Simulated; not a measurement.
# BNHO (quartet): one geometry, many settings at a displaced geometry (v1)

Aim: run BNHO (quartet) at one geometry under a spread of methods and options, and see what each costs and gives.

The runs use an electronic-structure code, Gaussian basis; the settings change from run to run.

31 further runs of the same task are left out: 6 for a known fault of the program, 12 that didn't finish, 13 set aside as unsound or not needed. Runs told in other sessions of the task aren't counted.

### Step 1. What is computed

The geometry is a PBE0/def2-TZVP stationary point (not a proven minimum) with its atoms shifted at random (size 0.040 Å).

4 atoms, charge 0, spin multiplicity 4.

Atoms are counted from 1 here; the program's logs count them from 0.

Bond lengths: B1–O2 1.278 Å, B1–N3 1.525 Å, N3–H4 0.965 Å. Angles: O2–B1–N3 103.9°, B1–N3–H4 124.2°.

### Step 2. MRCISD+Q(3,4)/STO-3G

in.yaml

```yaml
crystal:
  periodic: [false, false, false]
  atoms:
    - {symbol: B, position_ang: [-0.014124, -0.649249, 0.134886]}
    - {symbol: O, position_ang: [-0.014957, 0.269083, 1.023772]}
    - {symbol: N, position_ang: [0.033007, 0.116568, -1.182926]}
    - {symbol: H, position_ang: [-0.069770, 1.072624, -1.259116]}
basis:
  gaussian: {orbitals: STO-3G}
magnetization: {spin_polarized: false, initial_magnetization: 3}
correlation: {method: fic_mrcisd_q, electrons: all, active_space: {window: {electrons: 3, orbitals: 4}, states: [{multiplicity: 4, weights: [1, 1]}], root: 1}}
```

Run with:

```sh
dft run in.yaml --threads 1 --pin off --events-out ev --progress --plain --max-ram 2393MiB
```

The program printed:

```text
Functional definition: HF
  name "HF"
  cite "Fock, Z. Phys. 61, 126 (1930) doi:10.1007/BF01340294"
  parent pbe
  exchange = exact_x
  correlation = 0
272 factors; integrals over basis functions are off by at most 2.6e-8 eV
mean field evaluation 1: about -4142.6799 eV, gradient 2.5e1 eV
mean field evaluation 2: about -4142.7583 eV, gradient 2.5e1 eV
mean field evaluation 4: about -4145.5997 eV, gradient 1.1e1 eV
mean field evaluation 8: about -4146.3859 eV, gradient 1.9e0 eV
mean field evaluation 16: about -4147.2936 eV, gradient 4.4e-2 eV
mean field evaluation 32: about -4146.2746 eV, gradient 1.2e0 eV
mean field evaluation 64: about -4146.0064 eV, gradient 2.0e0 eV
mean field -4147.29359355 eV, -152.4102284262 hartree, gradient 2.9e-6 eV, S^2 3.750000; 7 other end points of the search recorded, 0 dependent functions left out
reference -4147.29359355 eV, -152.4102284262 hartree; 12, 9 occupied and 4, 7 virtual orbitals, 272 factors
state -4147.21671822 eV, -152.4074033101 hartree
state -4141.56750685 eV, -152.1997986213 hartree
contracted CI cycle   1: correlation 0.00000000 eV, 0.0000000000 hartree, residual 1.25e1 eV
contracted CI cycle   2: correlation -2.65295266 eV, -0.0974942121 hartree, residual 3.13e0 eV
contracted CI cycle   3: correlation -3.02661067 eV, -0.1112258907 hartree, residual 1.84e0 eV
contracted CI cycle   4: correlation -3.17407401 eV, -0.1166450683 hartree, residual 1.36e0 eV
contracted CI cycle   5: correlation -3.23700529 eV, -0.1189577502 hartree, residual 7.73e-1 eV
contracted CI cycle   6: correlation -3.26001999 eV, -0.1198035250 hartree, residual 4.76e-1 eV
contracted CI cycle   7: correlation -3.26855366 eV, -0.1201171317 hartree, residual 2.97e-1 eV
contracted CI cycle   8: correlation -3.27176436 eV, -0.1202351225 hartree, residual 1.78e-1 eV
contracted CI cycle   9: correlation -3.27277010 eV, -0.1202720827 hartree, residual 8.78e-2 eV
contracted CI cycle  10: correlation -3.27298147 eV, -0.1202798504 hartree, residual 3.71e-2 eV
contracted CI cycle  11: correlation -3.27302113 eV, -0.1202813082 hartree, residual 1.80e-2 eV
contracted CI cycle  12: correlation -3.27303027 eV, -0.1202816439 hartree, residual 8.31e-3 eV
contracted CI cycle  13: correlation -3.27303209 eV, -0.1202817108 hartree, residual 3.53e-3 eV
contracted CI cycle  14: correlation -3.27303245 eV, -0.1202817239 hartree, residual 1.57e-3 eV
contracted CI cycle  15: correlation -3.27303251 eV, -0.1202817263 hartree, residual 7.47e-4 eV
state -4147.21671822 eV, -152.4074033101 hartree; corrected -4151.13943575 eV, -152.5515605203 hartree
contracted CI cycle   1: correlation 0.00000000 eV, 0.0000000000 hartree, residual 1.20e1 eV
contracted CI cycle   2: correlation -2.78965852 eV, -0.1025180597 hartree, residual 3.16e0 eV
contracted CI cycle   3: correlation -3.19570397 eV, -0.1174399546 hartree, residual 1.91e0 eV
contracted CI cycle   4: correlation -3.39441580 eV, -0.1247424799 hartree, residual 1.50e0 eV
contracted CI cycle   5: correlation -3.51446779 eV, -0.1291543091 hartree, residual 1.31e0 eV
contracted CI cycle   6: correlation -3.64442753 eV, -0.1339302416 hartree, residual 1.59e0 eV
contracted CI cycle   7: correlation -2.95056257 eV, -0.1084311746 hartree, residual 3.65e0 eV
contracted CI cycle   8: correlation -3.27725430 eV, -0.1204368742 hartree, residual 1.63e0 eV
contracted CI cycle   9: correlation -3.38789698 eV, -0.1245029178 hartree, residual 1.28e0 eV
contracted CI cycle  10: correlation -3.51572350 eV, -0.1292004557 hartree, residual 1.59e0 eV
contracted CI cycle  11: correlation -2.74730796 eV, -0.1009617054 hartree, residual 4.00e0 eV
contracted CI cycle  12: correlation -3.21176426 eV, -0.1180301596 hartree, residual 2.01e0 eV
contracted CI cycle  13: correlation -3.37397720 eV, -0.1239913752 hartree, residual 1.27e0 eV
contracted CI cycle  14: correlation -3.47479347 eV, -0.1276963048 hartree, residual 1.20e0 eV
contracted CI cycle  15: correlation -3.60233067 eV, -0.1323832102 hartree, residual 1.68e0 eV
contracted CI cycle  16: correlation -3.16499246 eV, -0.1163113274 hartree, residual 2.56e0 eV
contracted CI cycle  17: correlation -3.31422395 eV, -0.1217954838 hartree, residual 1.07e0 eV
contracted CI cycle  18: correlation -3.36649489 eV, -0.1237164052 hartree, residual 8.34e-1 eV
contracted CI cycle  19: correlation -3.40312372 eV, -0.1250624901 hartree, residual 6.93e-1 eV
contracted CI cycle  20: correlation -3.46103230 eV, -0.1271905910 hartree, residual 1.36e0 eV
contracted CI cycle  21: correlation -3.30355496 eV, -0.1214034056 hartree, residual 1.44e0 eV
contracted CI cycle  22: correlation -3.35099154 eV, -0.1231466677 hartree, residual 5.69e-1 eV
contracted CI cycle  23: correlation -3.36197261 eV, -0.1235502144 hartree, residual 3.18e-1 eV
contracted CI cycle  24: correlation -3.36876002 eV, -0.1237996471 hartree, residual 3.24e-1 eV
contracted CI cycle  25: correlation -3.37768491 eV, -0.1241276308 hartree, residual 4.84e-1 eV
contracted CI cycle  26: correlation -3.33683140 eV, -0.1226262921 hartree, residual 1.20e0 eV
contracted CI cycle  27: correlation -3.35827144 eV, -0.1234141991 hartree, residual 2.85e-1 eV
contracted CI cycle  28: correlation -3.36138491 eV, -0.1235286169 hartree, residual 1.83e-1 eV
contracted CI cycle  29: correlation -3.36343513 eV, -0.1236039613 hartree, residual 1.68e-1 eV
contracted CI cycle  30: correlation -3.36613422 eV, -0.1237031511 hartree, residual 2.51e-1 eV
contracted CI cycle  31: correlation -3.38829871 eV, -0.1245176807 hartree, residual 1.27e0 eV
contracted CI cycle  32: correlation -3.35724820 eV, -0.1233765959 hartree, residual 3.24e-1 eV
contracted CI cycle  33: correlation -3.36108420 eV, -0.1235175661 hartree, residual 2.07e-1 eV
contracted CI cycle  34: correlation -3.36388046 eV, -0.1236203268 hartree, residual 1.91e-1 eV
contracted CI cycle  35: correlation -3.36597442 eV, -0.1236972785 hartree, residual 1.83e-1 eV
contracted CI cycle  36: correlation -3.36906796 eV, -0.1238109638 hartree, residual 2.56e-1 eV
contracted CI cycle  37: correlation -3.39066552 eV, -0.1246046597 hartree, residual 1.39e0 eV
contracted CI cycle  38: correlation -3.36263962 eV, -0.1235747267 hartree, residual 2.33e-1 eV
contracted CI cycle  39: correlation -3.36428486 eV, -0.1236351882 hartree, residual 1.40e-1 eV
contracted CI cycle  40: correlation -3.36528123 eV, -0.1236718040 hartree, residual 1.07e-1 eV
contracted CI cycle  41: correlation -3.36609161 eV, -0.1237015849 hartree, residual 1.26e-1 eV
contracted CI cycle  42: correlation -3.37001293 eV, -0.1238456908 hartree, residual 5.23e-1 eV
contracted CI cycle  43: correlation -3.36354580 eV, -0.1236080283 hartree, residual 2.14e-1 eV
contracted CI cycle  44: correlation -3.36466625 eV, -0.1236492040 hartree, residual 7.66e-2 eV
contracted CI cycle  45: correlation -3.36488609 eV, -0.1236572831 hartree, residual 5.13e-2 eV
contracted CI cycle  46: correlation -3.36511359 eV, -0.1236656435 hartree, residual 6.90e-2 eV
contracted CI cycle  47: correlation -3.36592624 eV, -0.1236955078 hartree, residual 2.00e-1 eV
contracted CI cycle  48: correlation -3.36400948 eV, -0.1236250680 hartree, residual 1.53e-1 eV
contracted CI cycle  49: correlation -3.36461495 eV, -0.1236473186 hartree, residual 6.95e-2 eV
contracted CI cycle  50: correlation -3.36482403 eV, -0.1236550023 hartree, residual 4.69e-2 eV
contracted CI cycle  51: correlation -3.36494846 eV, -0.1236595749 hartree, residual 4.55e-2 eV
contracted CI cycle  52: correlation -3.36509313 eV, -0.1236648915 hartree, residual 5.73e-2 eV
contracted CI cycle  53: correlation -3.36572800 eV, -0.1236882228 hartree, residual 1.77e-1 eV
contracted CI cycle  54: correlation -3.36454624 eV, -0.1236447938 hartree, residual 1.14e-1 eV
contracted CI cycle  55: correlation -3.36485531 eV, -0.1236561519 hartree, residual 4.44e-2 eV
contracted CI cycle  56: correlation -3.36493259 eV, -0.1236589918 hartree, residual 2.78e-2 eV
contracted CI cycle  57: correlation -3.36496664 eV, -0.1236602431 hartree, residual 2.06e-2 eV
contracted CI cycle  58: correlation -3.36501166 eV, -0.1236618978 hartree, residual 3.61e-2 eV
contracted CI cycle  59: correlation -3.36451294 eV, -0.1236435699 hartree, residual 2.32e-1 eV
contracted CI cycle  60: correlation -3.36490138 eV, -0.1236578449 hartree, residual 2.88e-2 eV
contracted CI cycle  61: correlation -3.36492866 eV, -0.1236588474 hartree, residual 1.50e-2 eV
contracted CI cycle  62: correlation -3.36493941 eV, -0.1236592425 hartree, residual 1.24e-2 eV
contracted CI cycle  63: correlation -3.36495084 eV, -0.1236596625 hartree, residual 1.50e-2 eV
contracted CI cycle  64: correlation -3.36501263 eV, -0.1236619332 hartree, residual 7.12e-2 eV
contracted CI cycle  65: correlation -3.36491260 eV, -0.1236582573 hartree, residual 2.35e-2 eV
contracted CI cycle  66: correlation -3.36492863 eV, -0.1236588463 hartree, residual 1.11e-2 eV
contracted CI cycle  67: correlation -3.36493470 eV, -0.1236590694 hartree, residual 9.04e-3 eV
contracted CI cycle  68: correlation -3.36493950 eV, -0.1236592459 hartree, residual 9.04e-3 eV
contracted CI cycle  69: correlation -3.36494615 eV, -0.1236594900 hartree, residual 1.30e-2 eV
contracted CI cycle  70: correlation -3.36574716 eV, -0.1236889269 hartree, residual 9.50e-1 eV
contracted CI cycle  71: correlation -3.36492969 eV, -0.1236588853 hartree, residual 1.31e-2 eV
contracted CI cycle  72: correlation -3.36493482 eV, -0.1236590738 hartree, residual 7.40e-3 eV
contracted CI cycle  73: correlation -3.36493780 eV, -0.1236591833 hartree, residual 6.20e-3 eV
contracted CI cycle  74: correlation -3.36494016 eV, -0.1236592702 hartree, residual 6.70e-3 eV
contracted CI cycle  75: correlation -3.36494606 eV, -0.1236594870 hartree, residual 1.55e-2 eV
contracted CI cycle  76: correlation -3.36492819 eV, -0.1236588300 hartree, residual 1.98e-2 eV
contracted CI cycle  77: correlation -3.36493566 eV, -0.1236591048 hartree, residual 6.68e-3 eV
contracted CI cycle  78: correlation -3.36493720 eV, -0.1236591613 hartree, residual 3.97e-3 eV
contracted CI cycle  79: correlation -3.36493800 eV, -0.1236591908 hartree, residual 3.41e-3 eV
contracted CI cycle  80: correlation -3.36493897 eV, -0.1236592262 hartree, residual 5.02e-3 eV
contracted CI cycle  81: correlation -3.36495609 eV, -0.1236598553 hartree, residual 5.90e-2 eV
contracted CI cycle  82: correlation -3.36493615 eV, -0.1236591228 hartree, residual 6.06e-3 eV
contracted CI cycle  83: correlation -3.36493724 eV, -0.1236591628 hartree, residual 2.92e-3 eV
contracted CI cycle  84: correlation -3.36493757 eV, -0.1236591748 hartree, residual 1.95e-3 eV
contracted CI cycle  85: correlation -3.36493780 eV, -0.1236591835 hartree, residual 2.16e-3 eV
contracted CI cycle  86: correlation -3.36493866 eV, -0.1236592149 hartree, residual 6.71e-3 eV
contracted CI cycle  87: correlation -3.36493651 eV, -0.1236591360 hartree, residual 5.65e-3 eV
contracted CI cycle  88: correlation -3.36493726 eV, -0.1236591633 hartree, residual 2.23e-3 eV
contracted CI cycle  89: correlation -3.36493746 eV, -0.1236591710 hartree, residual 1.57e-3 eV
contracted CI cycle  90: correlation -3.36493759 eV, -0.1236591756 hartree, residual 1.47e-3 eV
contracted CI cycle  91: correlation -3.36493775 eV, -0.1236591816 hartree, residual 1.98e-3 eV
contracted CI cycle  92: correlation -3.36493895 eV, -0.1236592255 hartree, residual 1.07e-2 eV
contracted CI cycle  93: correlation -3.36493723 eV, -0.1236591625 hartree, residual 2.87e-3 eV
contracted CI cycle  94: correlation -3.36493747 eV, -0.1236591712 hartree, residual 1.41e-3 eV
contracted CI cycle  95: correlation -3.36493755 eV, -0.1236591741 hartree, residual 9.84e-4 eV
contracted CI cycle  96: correlation -3.36493760 eV, -0.1236591758 hartree, residual 7.97e-4 eV
contracted CI cycle  97: correlation -3.36493766 eV, -0.1236591781 hartree, residual 1.43e-3 eV
contracted CI cycle  98: correlation -3.36493717 eV, -0.1236591602 hartree, residual 6.14e-3 eV
contracted CI cycle  99: correlation -3.36493751 eV, -0.1236591728 hartree, residual 1.01e-3 eV
contracted CI cycle 100: correlation -3.36493754 eV, -0.1236591739 hartree, residual 5.18e-4 eV
contracted CI cycle 101: correlation -3.36493756 eV, -0.1236591744 hartree, residual 4.64e-4 eV
contracted CI cycle 102: correlation -3.36493757 eV, -0.1236591750 hartree, residual 6.51e-4 eV
contracted CI cycle 103: correlation -3.36493785 eV, -0.1236591851 hartree, residual 7.75e-3 eV
contracted CI cycle 104: correlation -3.36493753 eV, -0.1236591732 hartree, residual 7.41e-4 eV
contracted CI cycle 105: correlation -3.36493754 eV, -0.1236591738 hartree, residual 4.15e-4 eV
contracted CI cycle 106: correlation -3.36493755 eV, -0.1236591741 hartree, residual 3.32e-4 eV
contracted CI cycle 107: correlation -3.36493756 eV, -0.1236591744 hartree, residual 3.79e-4 eV
contracted CI cycle 108: correlation -3.36493757 eV, -0.1236591749 hartree, residual 6.82e-4 eV
contracted CI cycle 109: correlation -3.36493746 eV, -0.1236591710 hartree, residual 2.75e-3 eV
contracted CI cycle 110: correlation -3.36493754 eV, -0.1236591738 hartree, residual 5.14e-4 eV
contracted CI cycle 111: correlation -3.36493755 eV, -0.1236591741 hartree, residual 2.81e-4 eV
contracted CI cycle 112: correlation -3.36493755 eV, -0.1236591742 hartree, residual 1.92e-4 eV
contracted CI cycle 113: correlation -3.36493755 eV, -0.1236591743 hartree, residual 2.10e-4 eV
contracted CI cycle 114: correlation -3.36493756 eV, -0.1236591746 hartree, residual 7.00e-4 eV
contracted CI cycle 115: correlation -3.36493755 eV, -0.1236591740 hartree, residual 4.71e-4 eV
contracted CI cycle 116: correlation -3.36493755 eV, -0.1236591742 hartree, residual 1.74e-4 eV
contracted CI cycle 117: correlation -3.36493755 eV, -0.1236591742 hartree, residual 1.06e-4 eV
contracted CI cycle 118: correlation -3.36493755 eV, -0.1236591742 hartree, residual 1.08e-4 eV
contracted CI cycle 119: correlation -3.36493755 eV, -0.1236591743 hartree, residual 2.33e-4 eV
contracted CI cycle 120: correlation -3.36493755 eV, -0.1236591741 hartree, residual 4.21e-4 eV
contracted CI cycle 121: correlation -3.36493755 eV, -0.1236591742 hartree, residual 1.13e-4 eV
contracted CI cycle 122: correlation -3.36493755 eV, -0.1236591742 hartree, residual 7.85e-5 eV
contracted CI cycle 123: correlation -3.36493755 eV, -0.1236591742 hartree, residual 8.22e-5 eV
contracted CI cycle 124: correlation -3.36493755 eV, -0.1236591742 hartree, residual 1.02e-4 eV
contracted CI cycle 125: correlation -3.36493755 eV, -0.1236591743 hartree, residual 2.81e-4 eV
contracted CI cycle 126: correlation -3.36493755 eV, -0.1236591741 hartree, residual 1.93e-4 eV
contracted CI cycle 127: correlation -3.36493755 eV, -0.1236591742 hartree, residual 8.17e-5 eV
contracted CI cycle 128: correlation -3.36493755 eV, -0.1236591742 hartree, residual 5.60e-5 eV
contracted CI cycle 129: correlation -3.36493755 eV, -0.1236591742 hartree, residual 4.42e-5 eV
state -4141.56750685 eV, -152.1997986213 hartree; corrected -4146.22634474 eV, -152.3710077561 hartree
Total energy: -4146.22634474 eV, -152.3710077561 hartree
```

It took 1.1 s on 1 thread of Arm Neoverse V1, shared host.

From the report: 4 determinants; active occupations (of the averaged states) 1.00, 1.00, 0.50, 0.50.

### Step 3. MP2 on UHF/6-31G*

in.yaml

```yaml
crystal:
  periodic: [false, false, false]
  atoms:
    - {symbol: B, position_ang: [-0.014124, -0.649249, 0.134886]}
    - {symbol: O, position_ang: [-0.014957, 0.269083, 1.023772]}
    - {symbol: N, position_ang: [0.033007, 0.116568, -1.182926]}
    - {symbol: H, position_ang: [-0.069770, 1.072624, -1.259116]}
basis:
  gaussian: {orbitals: "6-31G*"}
magnetization: {spin_polarized: true, initial_magnetization: 3}
correlation: {method: mp2, electrons: all}
```

The command is unchanged.

The program printed:

```text
Functional definition: HF
  name "HF"
  cite "Fock, Z. Phys. 61, 126 (1930) doi:10.1007/BF01340294"
  parent pbe
  exchange = exact_x
  correlation = 0
436 factors; integrals over basis functions are off by at most 1.0e-3 eV
mean field evaluation 1: about -4199.5197 eV, gradient 2.5e1 eV
mean field evaluation 2: about -4199.5570 eV, gradient 2.5e1 eV
mean field evaluation 4: about -4202.7255 eV, gradient 4.1e0 eV
mean field evaluation 8: about -4202.9417 eV, gradient 4.9e-1 eV
mean field evaluation 16: about -4203.1822 eV, gradient 1.2e-1 eV
mean field evaluation 32: about -4203.0160 eV, gradient 9.6e-1 eV
mean field -4203.18312175 eV, -154.4641307044 hartree, gradient 2.5e-6 eV, S^2 3.776549; 5 other end points of the search recorded, 0 dependent functions left out
reference -4203.18312175 eV, -154.4641307044 hartree; 12, 9 occupied and 35, 38 virtual orbitals, 436 factors
second order -9.23374871 eV of doubles, -0.00000000 eV of singles
Total energy: -4212.41687045 eV, -154.8034647105 hartree
```

Run time: 0.63 s. Hardware: 1 thread of Arm Neoverse V1, shared host.

From the report: ⟨S²⟩ of the determinant 3.777 (pure quartet: 3.75).

### Step 4. MP2 on UHF/cc-pVDZ

in.yaml: that of step 3 with these lines changed.

```diff
@@ -8,4 +8,6 @@
 basis:
-  gaussian: {orbitals: "6-31G*"}
+  gaussian: {orbitals: cc-pVDZ}
 magnetization: {spin_polarized: true, initial_magnetization: 3}
-correlation: {method: mp2, electrons: all}
+correlation: {method: mp2, electrons: outside_noble_gas}
+accuracy: high
+output: {forces: true}
```

The command is unchanged.

The program printed:

```text
Functional definition: HF
  name "HF"
  cite "Fock, Z. Phys. 61, 126 (1930) doi:10.1007/BF01340294"
  parent pbe
  exchange = exact_x
  correlation = 0
1010 factors; integrals over basis functions are off by at most 3.2e-9 eV
mean field evaluation 1: about -4199.8867 eV, gradient 2.4e1 eV
mean field evaluation 2: about -4199.9949 eV, gradient 2.4e1 eV
mean field evaluation 4: about -4203.1095 eV, gradient 4.1e0 eV
mean field evaluation 8: about -4203.3304 eV, gradient 4.1e-1 eV
mean field evaluation 16: about -4203.5413 eV, gradient 1.2e-2 eV
mean field evaluation 32: about -4202.8986 eV, gradient 5.7e0 eV
mean field -4203.54132557 eV, -154.4772944520 hartree, gradient 5.4e-8 eV, S^2 3.778684; 5 other end points of the search recorded, 0 dependent functions left out
3 core orbitals not correlated: weight in the atoms' cores, before any rotation towards them, 1.000 or more for the frozen orbitals, at most 0.000 for the correlated occupied ones
reference -4203.54132557 eV, -154.4772944520 hartree; 9, 6 occupied and 35, 38 virtual orbitals, 1010 factors
second order -9.20590913 eV of doubles, -0.00000000 eV of singles
the calculation of the forces begins
Total energy: -4212.74723470 eV, -154.8156053727 hartree
Atom 0 at    -0.014124    -0.649249     0.134886 Å, force     0.306676    -0.438723     0.037367 eV/Å
Atom 1 at    -0.014957     0.269083     1.023772 Å, force    -0.151160     0.142953    -0.808357 eV/Å
Atom 2 at     0.033007     0.116568    -1.182926 Å, force    -0.048386    -3.344685     1.176994 eV/Å
Atom 3 at    -0.069770     1.072624    -1.259116 Å, force    -0.107130     3.640454    -0.406005 eV/Å
Dipole moment:    -0.011008     0.237598    -0.497042 e Å
```

Run time: 2.1 s. Hardware: 1 thread of Arm Neoverse V1, shared host.

From the report: ⟨S²⟩ of the determinant 3.779 (pure quartet: 3.75).

### Step 5. MP2 on ROHF/cc-pVDZ

in.yaml: that of step 4 with these lines changed.

```diff
@@ -9,5 +9,4 @@
   gaussian: {orbitals: cc-pVDZ}
-magnetization: {spin_polarized: true, initial_magnetization: 3}
-correlation: {method: mp2, electrons: outside_noble_gas}
-accuracy: high
-output: {forces: true}
+magnetization: {spin_polarized: false, initial_magnetization: 3}
+correlation: {method: mp2, electrons: all}
+scf: {lower_state_search: off}
```

Same command.

The program printed:

```text
Functional definition: HF
  name "HF"
  cite "Fock, Z. Phys. 61, 126 (1930) doi:10.1007/BF01340294"
  parent pbe
  exchange = exact_x
  correlation = 0
these checks for a lower state are left out or cut short: stability, starts, cluster_reference, orbital_swaps, neighbouring_geometries, increment
442 factors; integrals over basis functions are off by at most 1.1e-3 eV
mean field evaluation 1: about -4198.9733 eV, gradient 3.5e1 eV
mean field evaluation 2: about -4199.1004 eV, gradient 3.5e1 eV
mean field evaluation 4: about -4202.0625 eV, gradient 1.4e1 eV
mean field evaluation 8: about -4202.8311 eV, gradient 6.8e-1 eV
mean field evaluation 16: about -4202.8684 eV, gradient 5.0e-1 eV
mean field -4202.87222175 eV, -154.4527053403 hartree, gradient 2.3e-6 eV, S^2 3.750000; 0 other end points of the search recorded, 0 dependent functions left out
reference -4202.87222175 eV, -154.4527053403 hartree; 12, 9 occupied and 35, 38 virtual orbitals, 442 factors
second order -10.38714086 eV of doubles, -0.21196730 eV of singles
Total energy: -4213.47132991 eV, -154.8422153808 hartree
Checks for a lower state left out: stability, starts, cluster_reference, orbital_swaps, neighbouring_geometries, increment
```

Run time: 0.27 s. Hardware: 1 thread of Arm Neoverse V1, shared host.

[end of part 1 of 2]
